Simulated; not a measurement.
**CHSi (doublet): PBE, BLYP, r2SCAN, B97M-V, PBE0, B3LYP, wB97M-V over vertical spin and charge gaps, def2-QZVPP**

Aim: run CHSi (doublet) with these functionals over vertical spin and charge gaps, and hold them against the top wave-function level at the same points.

Computed with an electronic-structure code, Gaussian basis. Level: def2-QZVPP, all electrons in the functionals.

To be run: PBE, BLYP, r2SCAN, B97M-V, PBE0, B3LYP, wB97M-V, at charge 0, doublet; charge 0, quartet; charge 1, singlet; charge 1, triplet.

2 further runs of the same task are left out: 2 set aside as unsound or not needed.

## 1. The geometry

The geometry is a PBE0/def2-TZVP stationary point (not a proven minimum).

3 atoms, charge 0, spin multiplicity 2.

Atoms are counted from 1 here; the program's logs count them from 0.

Bond lengths: Si1–C2 1.726 Å, Si1–H3 1.500 Å. Angles: C2–Si1–H3 180.0°.

No dispersion term is added; B97M-V, wB97M-V hold VV10 nonlocal correlation. B3LYP takes the VWN-RPA correlation.

The geometry shown and the zero of energy belong to the point charge 0, doublet. The yardstick, UCCSD(T), and other wave-function levels (R restricted, U unrestricted, valence and pair active spaces) come from earlier runs.

## 2. PBE, charge 0, doublet

The input, in.yaml:

```yaml
crystal:
  periodic: [false, false, false]
  atoms:
    - {symbol: Si, position_ang: [0.000000, 0.000000, 0.075579]}
    - {symbol: C, position_ang: [0.000000, 0.000000, -1.650691]}
    - {symbol: H, position_ang: [0.000000, 0.000000, 1.575112]}
basis:
  gaussian: {orbitals: "def2-QZVPP.json"}
magnetization: {spin_polarized: true, initial_magnetization: 1}
hamiltonian: {xc: {name: PBE}}
output: {orbitals: {seedname: orbitals}}
```

Started as:

```console
$ dft run in.yaml --threads 2 --pin off --events-out ev --progress --plain --max-ram 24576MiB --backend cuda --devices 0, --max-vram 18GiB
```

The log of the run, shortened:

```text
Functional definition: PBE
  name "PBE"
  cite "Perdew, Burke & Ernzerhof, Phys. Rev. Lett. 77, 3865 (1996) doi:10.1103/PhysRevLett.77.3865"
  parent pbe
[...]
586 factors; their error is unknown
[...]
mean field -8919.56630279 eV, -327.7880157283 hartree, gradient 1.2e-5 eV, S^2 0.754982; 8 other end points of the search recorded, 0 dependent functions left out
reference -8919.56633858 eV, -327.7880170437 hartree; 11, 10 occupied and 146, 147 virtual orbitals, 586 factors
Total energy: -8919.56633858 eV, -327.7880170437 hartree
```

It took 18 s on 1 × H100 (card shared with other runs) with 2 threads of AMD EPYC 7R13, shared host; peak host memory 0.78 GiB.

From the report: ⟨S²⟩ of the determinant 0.755 (pure doublet: 0.75).

## 3. PBE, charge 0, quartet

Edit in.yaml of step 2 so:

```diff
@@ -8,3 +8,3 @@
   gaussian: {orbitals: "def2-QZVPP.json"}
-magnetization: {spin_polarized: true, initial_magnetization: 1}
+magnetization: {spin_polarized: true, initial_magnetization: 3}
 hamiltonian: {xc: {name: PBE}}
```

The command is unchanged.

The log of the run, shortened:

```text
Functional definition: PBE
  name "PBE"
  cite "Perdew, Burke & Ernzerhof, Phys. Rev. Lett. 77, 3865 (1996) doi:10.1103/PhysRevLett.77.3865"
  parent pbe
[...]
586 factors; their error is unknown
[...]
mean field -8917.25020846 eV, -327.7029008315 hartree, gradient 6.3e-6 eV, S^2 3.768913; 13 other end points of the search recorded, 0 dependent functions left out
reference -8917.25024676 eV, -327.7029022390 hartree; 12, 9 occupied and 145, 148 virtual orbitals, 586 factors
Total energy: -8917.25024676 eV, -327.7029022390 hartree
```

Run time: 17 s. Hardware: 1 × H100 (card shared with other runs) with 2 threads of AMD EPYC 7R13, shared host; peak host memory 0.79 GiB.

From the report: ⟨S²⟩ of the determinant 3.769 (pure quartet: 3.75).

From charge 0, doublet: +2.316 eV.

## 4. PBE, charge 1, singlet

Edit in.yaml of step 3 so:

```diff
@@ -8,3 +8,4 @@
   gaussian: {orbitals: "def2-QZVPP.json"}
-magnetization: {spin_polarized: true, initial_magnetization: 3}
+total_charge: 1
+magnetization: {spin_polarized: true, initial_magnetization: 0}
 hamiltonian: {xc: {name: PBE}}
```

The command is unchanged.

The log of the run, shortened:

```text
Functional definition: PBE
  name "PBE"
  cite "Perdew, Burke & Ernzerhof, Phys. Rev. Lett. 77, 3865 (1996) doi:10.1103/PhysRevLett.77.3865"
  parent pbe
[...]
586 factors; their error is unknown
[...]
mean field -8910.17344691 eV, -327.4428346414 hartree, gradient 4.5e-5 eV, S^2 1.006196; 14 other end points of the search recorded, 0 dependent functions left out
reference -8910.17348617 eV, -327.4428360842 hartree; 10, 10 occupied and 147, 147 virtual orbitals, 586 factors
Total energy: -8910.17348617 eV, -327.4428360842 hartree
```

Wall time 13 s (1 × H100 (card shared with other runs) with 2 threads of AMD EPYC 7R13, shared host); peak host memory 0.79 GiB.

From the report: ⟨S²⟩ of the determinant 1.006 (pure singlet: 0.00). The determinant is far from a pure spin state, so its energy mixes those of several spin states (harmless only where they are near-degenerate, as at dissociation).

From charge 0, doublet: +9.393 eV.

## 5. PBE, charge 1, triplet

Edit in.yaml of step 4 so:

```diff
@@ -9,3 +9,3 @@
 total_charge: 1
-magnetization: {spin_polarized: true, initial_magnetization: 0}
+magnetization: {spin_polarized: true, initial_magnetization: 2}
 hamiltonian: {xc: {name: PBE}}
```

Same command.

The log of the run, shortened:

```text
Functional definition: PBE
  name "PBE"
  cite "Perdew, Burke & Ernzerhof, Phys. Rev. Lett. 77, 3865 (1996) doi:10.1103/PhysRevLett.77.3865"
  parent pbe
[...]
586 factors; their error is unknown
[...]
mean field -8910.44695127 eV, -327.4528857412 hartree, gradient 3.9e-6 eV, S^2 2.010598; 4 other end points of the search recorded, 0 dependent functions left out
reference -8910.44699236 eV, -327.4528872514 hartree; 11, 9 occupied and 146, 148 virtual orbitals, 586 factors
Total energy: -8910.44699236 eV, -327.4528872514 hartree
```

Run time: 12 s. Hardware: 1 × H100 (card shared with other runs) with 2 threads of AMD EPYC 7R13, shared host; peak host memory 0.78 GiB.

From the report: ⟨S²⟩ of the determinant 2.011 (pure triplet: 2.00).

From charge 0, doublet: +9.119 eV.

## 6. BLYP, charge 0, doublet

The input, in.yaml:

```yaml
crystal:
  periodic: [false, false, false]
  atoms:
    - {symbol: Si, position_ang: [0.000000, 0.000000, 0.075579]}
    - {symbol: C, position_ang: [0.000000, 0.000000, -1.650691]}
    - {symbol: H, position_ang: [0.000000, 0.000000, 1.575112]}
basis:
  gaussian: {orbitals: "def2-QZVPP.json"}
magnetization: {spin_polarized: true, initial_magnetization: 1}
hamiltonian: {xc: {name: BLYP}}
```

Same command.

The log of the run, shortened:

```text
Functional definition: BLYP
  name "BLYP"
  cite "Becke, Phys. Rev. A 38, 3098 (1988) doi:10.1103/PhysRevA.38.3098"
  cite "Lee, Yang & Parr, Phys. Rev. B 37, 785 (1988) doi:10.1103/PhysRevB.37.785"
[...]
586 factors; their error is unknown
[...]
mean field -8924.89360945 eV, -327.9837906373 hartree, gradient 5.8e-5 eV, S^2 0.753774; 9 other end points of the search recorded, 0 dependent functions left out
reference -8924.89387490 eV, -327.9838003922 hartree; 11, 10 occupied and 146, 147 virtual orbitals, 586 factors
Total energy: -8924.89387490 eV, -327.9838003922 hartree
```

It took 17 s on 1 × H100 (card shared with other runs) with 2 threads of AMD EPYC 7R13, shared host; peak host memory 0.78 GiB.

From the report: ⟨S²⟩ of the determinant 0.754 (pure doublet: 0.75).

## 7. BLYP, charge 0, quartet

Edit in.yaml of step 6 so:

```diff
@@ -8,3 +8,3 @@
   gaussian: {orbitals: "def2-QZVPP.json"}
-magnetization: {spin_polarized: true, initial_magnetization: 1}
+magnetization: {spin_polarized: true, initial_magnetization: 3}
 hamiltonian: {xc: {name: BLYP}}
```

The command is unchanged.

The log of the run, shortened:

```text
Functional definition: BLYP
  name "BLYP"
  cite "Becke, Phys. Rev. A 38, 3098 (1988) doi:10.1103/PhysRevA.38.3098"
  cite "Lee, Yang & Parr, Phys. Rev. B 37, 785 (1988) doi:10.1103/PhysRevB.37.785"
[...]
586 factors; their error is unknown
[...]
mean field -8922.44048073 eV, -327.8936398195 hartree, gradient 1.3e-6 eV, S^2 3.762507; 13 other end points of the search recorded, 0 dependent functions left out
reference -8922.44074483 eV, -327.8936495250 hartree; 12, 9 occupied and 145, 148 virtual orbitals, 586 factors
Total energy: -8922.44074483 eV, -327.8936495250 hartree
```

It took 17 s on 1 × H100 (card shared with other runs) with 2 threads of AMD EPYC 7R13, shared host; peak host memory 0.79 GiB.

From the report: ⟨S²⟩ of the determinant 3.763 (pure quartet: 3.75).

From charge 0, doublet: +2.453 eV.

## 8. BLYP, charge 1, singlet

Edit in.yaml of step 7 so:

```diff
@@ -8,3 +8,4 @@
   gaussian: {orbitals: "def2-QZVPP.json"}
-magnetization: {spin_polarized: true, initial_magnetization: 3}
+total_charge: 1
+magnetization: {spin_polarized: true, initial_magnetization: 0}
 hamiltonian: {xc: {name: BLYP}}
```

The command is unchanged.

The log of the run, shortened:

```text
Functional definition: BLYP
  name "BLYP"
  cite "Becke, Phys. Rev. A 38, 3098 (1988) doi:10.1103/PhysRevA.38.3098"
  cite "Lee, Yang & Parr, Phys. Rev. B 37, 785 (1988) doi:10.1103/PhysRevB.37.785"
[...]
586 factors; their error is unknown
[...]
mean field -8915.65970284 eV, -327.6444508283 hartree, gradient 9.1e-6 eV, S^2 1.004702; 12 other end points of the search recorded, 0 dependent functions left out
reference -8915.65997538 eV, -327.6444608439 hartree; 10, 10 occupied and 147, 147 virtual orbitals, 586 factors
Total energy: -8915.65997538 eV, -327.6444608439 hartree
```

It took 15 s on 1 × H100 (card shared with other runs) with 2 threads of AMD EPYC 7R13, shared host; peak host memory 0.79 GiB.

From the report: ⟨S²⟩ of the determinant 1.005 (pure singlet: 0.00). The determinant is far from a pure spin state, so its energy mixes those of several spin states (harmless only where they are near-degenerate, as at dissociation).

From charge 0, doublet: +9.234 eV.

## 9. BLYP, charge 1, triplet

Edit in.yaml of step 8 so:

```diff
@@ -9,3 +9,3 @@
 total_charge: 1
-magnetization: {spin_polarized: true, initial_magnetization: 0}
+magnetization: {spin_polarized: true, initial_magnetization: 2}
 hamiltonian: {xc: {name: BLYP}}
```

Same command.

The log of the run, shortened:

```text
Functional definition: BLYP
  name "BLYP"
  cite "Becke, Phys. Rev. A 38, 3098 (1988) doi:10.1103/PhysRevA.38.3098"
  cite "Lee, Yang & Parr, Phys. Rev. B 37, 785 (1988) doi:10.1103/PhysRevB.37.785"
[...]
586 factors; their error is unknown
[...]
mean field -8915.87362917 eV, -327.6523124757 hartree, gradient 2.6e-5 eV, S^2 2.006620; 4 other end points of the search recorded, 0 dependent functions left out
reference -8915.87390290 eV, -327.6523225353 hartree; 11, 9 occupied and 146, 148 virtual orbitals, 586 factors
Total energy: -8915.87390290 eV, -327.6523225353 hartree
```

Wall time 10 s (1 × H100 (card shared with other runs) with 2 threads of AMD EPYC 7R13, shared host); peak host memory 0.78 GiB.

From the report: ⟨S²⟩ of the determinant 2.007 (pure triplet: 2.00).

From charge 0, doublet: +9.020 eV.

## 10. r2SCAN, charge 0, doublet

Edit in.yaml of step 9 so:

```diff
@@ -8,4 +8,3 @@
   gaussian: {orbitals: "def2-QZVPP.json"}
-total_charge: 1
-magnetization: {spin_polarized: true, initial_magnetization: 2}
-hamiltonian: {xc: {name: BLYP}}
+magnetization: {spin_polarized: true, initial_magnetization: 1}
+hamiltonian: {xc: {name: r2SCAN}}
```

Launched as before.

The log of the run, shortened:

```text
Functional definition: r2SCAN
  name "r2SCAN"
  cite "Furness, Kaplan, Ning, Perdew & Sun, J. Phys. Chem. Lett. 11, 8208 (2020) doi:10.1021/acs.jpclett.0c02405"
  cite "Furness, Kaplan, Ning, Perdew & Sun, J. Phys. Chem. Lett. 11, 9248 (2020) doi:10.1021/acs.jpclett.0c03077"
  parent r2scan
[...]
586 factors; their error is unknown
[...]
mean field -8923.42831005 eV, -327.9299418775 hartree, gradient 2.4e-5 eV, S^2 0.763556; 10 other end points of the search recorded, 0 dependent functions left out
reference -8923.42832605 eV, -327.9299424654 hartree; 11, 10 occupied and 146, 147 virtual orbitals, 586 factors
Total energy: -8923.42832605 eV, -327.9299424654 hartree
```

Run time: 19 s. Hardware: 1 × H100 (card shared with other runs) with 2 threads of AMD EPYC 7R13, shared host; peak host memory 0.79 GiB.

From the report: ⟨S²⟩ of the determinant 0.764 (pure doublet: 0.75).

## 11. r2SCAN, charge 0, quartet

Edit in.yaml of step 10 so:

```diff
@@ -8,3 +8,3 @@
   gaussian: {orbitals: "def2-QZVPP.json"}
-magnetization: {spin_polarized: true, initial_magnetization: 1}
+magnetization: {spin_polarized: true, initial_magnetization: 3}
 hamiltonian: {xc: {name: r2SCAN}}
```

Launched as before.

The log of the run, shortened:

```text
Functional definition: r2SCAN
  name "r2SCAN"
  cite "Furness, Kaplan, Ning, Perdew & Sun, J. Phys. Chem. Lett. 11, 8208 (2020) doi:10.1021/acs.jpclett.0c02405"
  cite "Furness, Kaplan, Ning, Perdew & Sun, J. Phys. Chem. Lett. 11, 9248 (2020) doi:10.1021/acs.jpclett.0c03077"
  parent r2scan
[...]
586 factors; their error is unknown
[...]
mean field -8921.28204167 eV, -327.8510679691 hartree, gradient 7.4e-6 eV, S^2 3.795668; 15 other end points of the search recorded, 0 dependent functions left out
reference -8921.28205824 eV, -327.8510685783 hartree; 12, 9 occupied and 145, 148 virtual orbitals, 586 factors
Total energy: -8921.28205824 eV, -327.8510685783 hartree
```

It took 19 s on 1 × H100 (card shared with other runs) with 2 threads of AMD EPYC 7R13, shared host; peak host memory 0.8 GiB.

From the report: ⟨S²⟩ of the determinant 3.796 (pure quartet: 3.75).

From charge 0, doublet: +2.146 eV.

## 12. r2SCAN, charge 1, singlet

Edit in.yaml of step 11 so:

```diff
@@ -8,3 +8,4 @@
   gaussian: {orbitals: "def2-QZVPP.json"}
-magnetization: {spin_polarized: true, initial_magnetization: 3}
+total_charge: 1
+magnetization: {spin_polarized: true, initial_magnetization: 0}
 hamiltonian: {xc: {name: r2SCAN}}
```

The command is unchanged.

The log of the run, shortened:

```text
Functional definition: r2SCAN
  name "r2SCAN"
  cite "Furness, Kaplan, Ning, Perdew & Sun, J. Phys. Chem. Lett. 11, 8208 (2020) doi:10.1021/acs.jpclett.0c02405"
  cite "Furness, Kaplan, Ning, Perdew & Sun, J. Phys. Chem. Lett. 11, 9248 (2020) doi:10.1021/acs.jpclett.0c03077"
  parent r2scan
[...]
586 factors; their error is unknown
[...]
mean field -8914.17599375 eV, -327.5899255247 hartree, gradient 2.5e-5 eV, S^2 1.013205; 10 other end points of the search recorded, 0 dependent functions left out
reference -8914.17600808 eV, -327.5899260513 hartree; 10, 10 occupied and 147, 147 virtual orbitals, 586 factors
Total energy: -8914.17600808 eV, -327.5899260513 hartree
```

It took 16 s on 1 × H100 (card shared with other runs) with 2 threads of AMD EPYC 7R13, shared host; peak host memory 0.82 GiB.

From the report: ⟨S²⟩ of the determinant 1.013 (pure singlet: 0.00). The determinant is far from a pure spin state, so its energy mixes those of several spin states (harmless only where they are near-degenerate, as at dissociation).

From charge 0, doublet: +9.252 eV.

## 13. r2SCAN, charge 1, triplet

Edit in.yaml of step 12 so:

```diff
@@ -9,3 +9,3 @@
 total_charge: 1
-magnetization: {spin_polarized: true, initial_magnetization: 0}
+magnetization: {spin_polarized: true, initial_magnetization: 2}
 hamiltonian: {xc: {name: r2SCAN}}
```

Same command.

The log of the run, shortened:

```text
Functional definition: r2SCAN
  name "r2SCAN"
  cite "Furness, Kaplan, Ning, Perdew & Sun, J. Phys. Chem. Lett. 11, 8208 (2020) doi:10.1021/acs.jpclett.0c02405"
  cite "Furness, Kaplan, Ning, Perdew & Sun, J. Phys. Chem. Lett. 11, 9248 (2020) doi:10.1021/acs.jpclett.0c03077"
  parent r2scan
[...]
586 factors; their error is unknown
[...]
mean field -8914.34857017 eV, -327.5962675914 hartree, gradient 8.9e-6 eV, S^2 2.031298; 5 other end points of the search recorded, 0 dependent functions left out
reference -8914.34858499 eV, -327.5962681359 hartree; 11, 9 occupied and 146, 148 virtual orbitals, 586 factors
Total energy: -8914.34858499 eV, -327.5962681359 hartree
```

It took 11 s on 1 × H100 (card shared with other runs) with 2 threads of AMD EPYC 7R13, shared host; peak host memory 0.8 GiB.

From the report: ⟨S²⟩ of the determinant 2.031 (pure triplet: 2.00).

From charge 0, doublet: +9.080 eV.

## 14. B97M-V, charge 0, doublet

Edit in.yaml of step 13 so:

```diff
@@ -8,4 +8,3 @@
   gaussian: {orbitals: "def2-QZVPP.json"}
-total_charge: 1
-magnetization: {spin_polarized: true, initial_magnetization: 2}
-hamiltonian: {xc: {name: r2SCAN}}
+magnetization: {spin_polarized: true, initial_magnetization: 1}
+hamiltonian: {xc: {name: B97M-V}}
```

The command is unchanged.

The log of the run, shortened:

```text
Functional definition: B97M-V
  name "B97M-V"
  cite "Mardirossian & Head-Gordon, J. Chem. Phys. 142, 074111 (2015) doi:10.1063/1.4907719"
  cite "Becke, J. Chem. Phys. 107, 8554 (1997) doi:10.1063/1.475007"
  cite "Vydrov & Van Voorhis, J. Chem. Phys. 133, 244103 (2010) doi:10.1063/1.3521275"
  # Of w^i u^j: cxij and so on, Table III.
[...]
  gx(w, u) = cx00 + cx01*u + cx02*u^2 + (cx10 + cx11*u)*w
[...]
  gos(w, u) = cos00 + cos01*u + cos03*u^3 + cos10*w + cos32*w^3*u^2
[...]
      + integral(e_c_pw_mod_opposite_spin*gos(b97_w_opposite, b97_u_opposite)) + vv10(b, c)
586 factors; their error is unknown
[...]
mean field -8922.91067552 eV, -327.9109191594 hartree, gradient 4.6e-5 eV, S^2 0.757142; 8 other end points of the search recorded, 0 dependent functions left out
reference -8922.91072863 eV, -327.9109211109 hartree; 11, 10 occupied and 146, 147 virtual orbitals, 586 factors
Total energy: -8922.91072863 eV, -327.9109211109 hartree
```

Wall time 18 s (1 × H100 (card shared with other runs) with 2 threads of AMD EPYC 7R13, shared host); peak host memory 0.83 GiB.

From the report: ⟨S²⟩ of the determinant 0.757 (pure doublet: 0.75).

## 15. B97M-V, charge 0, quartet

Edit in.yaml of step 14 so:

```diff
@@ -8,3 +8,3 @@
   gaussian: {orbitals: "def2-QZVPP.json"}
-magnetization: {spin_polarized: true, initial_magnetization: 1}
+magnetization: {spin_polarized: true, initial_magnetization: 3}
 hamiltonian: {xc: {name: B97M-V}}
```

Launched as before.

The log of the run, shortened:

```text
Functional definition: B97M-V
  name "B97M-V"
  cite "Mardirossian & Head-Gordon, J. Chem. Phys. 142, 074111 (2015) doi:10.1063/1.4907719"
  cite "Becke, J. Chem. Phys. 107, 8554 (1997) doi:10.1063/1.475007"
  cite "Vydrov & Van Voorhis, J. Chem. Phys. 133, 244103 (2010) doi:10.1063/1.3521275"
  # Of w^i u^j: cxij and so on, Table III.
[...]
  gx(w, u) = cx00 + cx01*u + cx02*u^2 + (cx10 + cx11*u)*w
[...]
  gos(w, u) = cos00 + cos01*u + cos03*u^3 + cos10*w + cos32*w^3*u^2
[...]
      + integral(e_c_pw_mod_opposite_spin*gos(b97_w_opposite, b97_u_opposite)) + vv10(b, c)
586 factors; their error is unknown
[...]
mean field -8920.61275736 eV, -327.8264722245 hartree, gradient 2.6e-6 eV, S^2 3.770871; 12 other end points of the search recorded, 0 dependent functions left out
reference -8920.61281504 eV, -327.8264743441 hartree; 12, 9 occupied and 145, 148 virtual orbitals, 586 factors
Total energy: -8920.61281504 eV, -327.8264743441 hartree
```

Run time: 19 s. Hardware: 1 × H100 (card shared with other runs) with 2 threads of AMD EPYC 7R13, shared host; peak host memory 0.82 GiB.

From the report: ⟨S²⟩ of the determinant 3.771 (pure quartet: 3.75).

From charge 0, doublet: +2.298 eV.

## 16. B97M-V, charge 1, singlet

Edit in.yaml of step 15 so:

```diff
@@ -8,3 +8,4 @@
   gaussian: {orbitals: "def2-QZVPP.json"}
-magnetization: {spin_polarized: true, initial_magnetization: 3}
+total_charge: 1
+magnetization: {spin_polarized: true, initial_magnetization: 0}
 hamiltonian: {xc: {name: B97M-V}}
```

The command is unchanged.

The log of the run, shortened:

```text
Functional definition: B97M-V
  name "B97M-V"
  cite "Mardirossian & Head-Gordon, J. Chem. Phys. 142, 074111 (2015) doi:10.1063/1.4907719"
  cite "Becke, J. Chem. Phys. 107, 8554 (1997) doi:10.1063/1.475007"
  cite "Vydrov & Van Voorhis, J. Chem. Phys. 133, 244103 (2010) doi:10.1063/1.3521275"
  # Of w^i u^j: cxij and so on, Table III.
[...]
  gx(w, u) = cx00 + cx01*u + cx02*u^2 + (cx10 + cx11*u)*w
[...]
  gos(w, u) = cos00 + cos01*u + cos03*u^3 + cos10*w + cos32*w^3*u^2
[...]
      + integral(e_c_pw_mod_opposite_spin*gos(b97_w_opposite, b97_u_opposite)) + vv10(b, c)
586 factors; their error is unknown
[...]
mean field -8913.53983839 eV, -327.5665472467 hartree, gradient 1.8e-5 eV, S^2 1.006863; 12 other end points of the search recorded, 0 dependent functions left out
reference -8913.53989701 eV, -327.5665494007 hartree; 10, 10 occupied and 147, 147 virtual orbitals, 586 factors
Total energy: -8913.53989701 eV, -327.5665494007 hartree
```

It took 17 s on 1 × H100 (card shared with other runs) with 2 threads of AMD EPYC 7R13, shared host; peak host memory 0.84 GiB.

From the report: ⟨S²⟩ of the determinant 1.007 (pure singlet: 0.00). The determinant is far from a pure spin state, so its energy mixes those of several spin states (harmless only where they are near-degenerate, as at dissociation).

From charge 0, doublet: +9.371 eV.

## 17. B97M-V, charge 1, triplet

Edit in.yaml of step 16 so:

```diff
@@ -9,3 +9,3 @@
 total_charge: 1
-magnetization: {spin_polarized: true, initial_magnetization: 0}
+magnetization: {spin_polarized: true, initial_magnetization: 2}
 hamiltonian: {xc: {name: B97M-V}}
```

The command is unchanged.

The log of the run, shortened:

```text
Functional definition: B97M-V
  name "B97M-V"
  cite "Mardirossian & Head-Gordon, J. Chem. Phys. 142, 074111 (2015) doi:10.1063/1.4907719"
  cite "Becke, J. Chem. Phys. 107, 8554 (1997) doi:10.1063/1.475007"
  cite "Vydrov & Van Voorhis, J. Chem. Phys. 133, 244103 (2010) doi:10.1063/1.3521275"
  # Of w^i u^j: cxij and so on, Table III.
[...]
  gx(w, u) = cx00 + cx01*u + cx02*u^2 + (cx10 + cx11*u)*w
[...]
  gos(w, u) = cos00 + cos01*u + cos03*u^3 + cos10*w + cos32*w^3*u^2
[...]
      + integral(e_c_pw_mod_opposite_spin*gos(b97_w_opposite, b97_u_opposite)) + vv10(b, c)
586 factors; their error is unknown
[...]
mean field -8913.84527730 eV, -327.5777719195 hartree, gradient 2.8e-5 eV, S^2 2.011909; 5 other end points of the search recorded, 0 dependent functions left out
reference -8913.84533769 eV, -327.5777741389 hartree; 11, 9 occupied and 146, 148 virtual orbitals, 586 factors
Total energy: -8913.84533769 eV, -327.5777741389 hartree
```

Run time: 11 s. Hardware: 1 × H100 (card shared with other runs) with 2 threads of AMD EPYC 7R13, shared host; peak host memory 0.82 GiB.

From the report: ⟨S²⟩ of the determinant 2.012 (pure triplet: 2.00).

From charge 0, doublet: +9.065 eV.

[end of part 1 of 2]
